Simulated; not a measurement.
Q: LaAlO$_{3}$ (cubic perovskite, Pm-3m) is relaxed with PBE in a plane-wave PAW code. What lattice parameters of the conventional cell result?

A: a = 3.812 Å.

Q: Is it a metal or does it have a gap at this level?

A: A gap of 3.50 eV, indirect.

Measured, for comparison: a (Å) 3.810 [high temperature; as given in Fedwa El-Mellouhi, Edward N. Brothers, Melissa J. Lucero et al., Physical Review B (2013), arXiv:1211.6371] against 3.812. The calculation is for a static lattice.

This is a known high-temperature phase of the composition, computed here at zero pressure and temperature. The PBE relaxation kept the symmetry of its start. At this level the phase is dynamically unstable (imaginary phonons). Spin–orbit coupling is left out wherever it is not named.

Potentials: the later of the program's two PAW sets.
